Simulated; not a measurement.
TiN (rock salt, Fm-3m), the unnamed program at the PBEsol level (PAW), all energies at zero smearing, with the estimated change up to a 700 eV cutoff added, with one set of potentials and settings (totals compare only within such a set). Cell of 2 atoms (1 Ti, 1 N): -2856.231 eV.

```
element              reference phase  E (eV/atom)
-------  ---------------------------  -----------
Ti       P6/mmm, 3 atoms in the cell   -2473.9117
N         P2_13, 8 atoms in the cell    -378.4882
```

Formation energy per atom, worked out: (-2856.231 − 1×(-2473.9117) − 1×(-378.4882))/2 = -1.916 eV/atom (-185 kJ per mol of atoms), at 0 K, without zero-point energy or fitted corrections.

Measured, for comparison: ΔH_f (eV/atom) -1.75 [room temperature; 298 K; sources disagree; as given in Rico Friedrich, Stefano Curtarolo, The Journal of Chemical Physics (2024), arXiv:2310.18187] against -1.92. The calculation is for a static lattice.

Symmetry was held in the PBEsol relaxation; of distortions, only those at the zone centre were tested. The run is not spin-polarised. The volume moved by -21 % from the start of the relaxation. The references are the lowest solids computed at this level, not always the standard phases (solids in place of the gases).

Potentials: the later of the program's two PAW sets.
